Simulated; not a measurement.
Wurtzite BeO, treated with PBEsol (plane waves, PAW).

Run with plane-wave cutoff 520 eV, 18×18×8 k mesh (along the axes of the cell as run), Fermi–Dirac smearing 0.01 eV, scalar-relativistic PAW data made under PBE.

Shape and atoms are relaxed at each volume.

The direct gap at Γ against volume; x = 100 ln(V/6.865 Å³). One gap is withheld.

```csv
V (Å³/atom),x,gap (eV)
6.590,-4.09,?
6.727,-2.03,7.721
6.865,0.00,7.510
7.002,1.98,7.306
7.139,3.91,7.108
```

Question: Fit a straight line to the rows shown, give the volume deformation potential and predict the withheld gap.

Answer: Means of the 4 rows: x̄ = 0.965, ȳ = 7.4112 eV. Σ(x − x̄)(y − ȳ) = -2.0229 and Σ(x − x̄)² = 19.605, so the slope is -0.1032 eV per unit of x, and dE_g/d ln V = -10.3 eV. At x = -4.09: 7.4112 + (-0.1032) × (-4.09 − (0.965)) = 7.933 eV. The run gives 7.943 eV, 0.010 eV above the line, as the curve bends the same way over all rows.

Measured, for comparison: band gap 11.29 eV (zero-point renormalisation of 699 meV (computed, non-adiabatic AHC, without the lattice-expansion part) added back here; inputs from Miglio et al. (2020), arXiv:2011.12765). Computed (rounded) less measured: band gap -3.78 eV.

Note: the bulk modulus comes from volumes at which shape and atoms were relaxed.

The program is a code for electronic structure.
